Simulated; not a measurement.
Molecule: C$_{3}$H$_{7}$ (charge 0, doublet). SMILES: C[CH]C
Geometry: optimised at B3LYP-D3(BJ)/def2-TZVP.

Wanted: enthalpy of formation at 298 K, in kcal/mol. Terms: 6-31G* and kin with 6d, 5d where marked; UHF or UKS for open shells; frozen cores in correlated levels; no dispersion term unless named; non-relativistic; no spin-orbit coupling. Ab initio and DFT rows: single points at B3LYP-D3(BJ) geometries, with unscaled harmonic terms from B3LYP/6-31G* at its own minima, enthalpies of formation by atomisation with measured atoms.

```json
[
 {"species": "C[CH]C", "coefficient": "+1", "E at MP2/6-31G*, Eh": "-118.00507", "E at PBE/def2-TZVPD, Eh": "-118.34154", "H(298 K) - E, kcal/mol": "59.41"},
 {"species": "C atom", "coefficient": "-3", "E at MP2/6-31G*, Eh": "-37.73297", "E at PBE/def2-TZVPD, Eh": "-37.79605", "H(298 K) - E, kcal/mol": "-"},
 {"species": "H atom", "coefficient": "-7", "E at MP2/6-31G*, Eh": "-0.49823", "E at PBE/def2-TZVPD, Eh": "-0.49962", "H(298 K) - E, kcal/mol": "-"}
]
```

The atoms take no thermal term, since their enthalpies of formation at 0 K are used: the result is the sum of coefficient times E, plus the molecule's thermal term, plus number times (enthalpy of formation minus H(298) - H(0)) over the atoms. Measured values of the atoms (G2/97 table in ASE), kcal/mol:

```csv
atom,number,enthalpy of formation of the gas at 0 K,H(298) - H(0) of the element's standard state
C,3,169.98,0.25
H,7,51.63,1.01
```

Measured values: G2/97 table in ASE (Curtiss et al.); they hold spin-orbit and core effects, anharmonicity.  Value to compare with, the measured value: 21.5 kcal/mol. 1 Eh = 627.5095 kcal/mol.

Problem. Compute it at each level from the table, and compare with the measured value.

Solution. 
- MP2/6-31G*: the sum of coefficient times E is -1.31855 Eh, or -827.40 kcal/mol; the thermal terms add 59.41; the atoms' measured terms add 863.53. Result: 95.5 kcal/mol. Its error against the measured value is 74.0 kcal/mol.
- PBE/def2-TZVPD: the sum of coefficient times E is -1.45605 Eh, or -913.69 kcal/mol; the thermal terms add 59.41; the atoms' measured terms add 863.53. Result: 9.3 kcal/mol. Its error against the measured value is -12.2 kcal/mol.
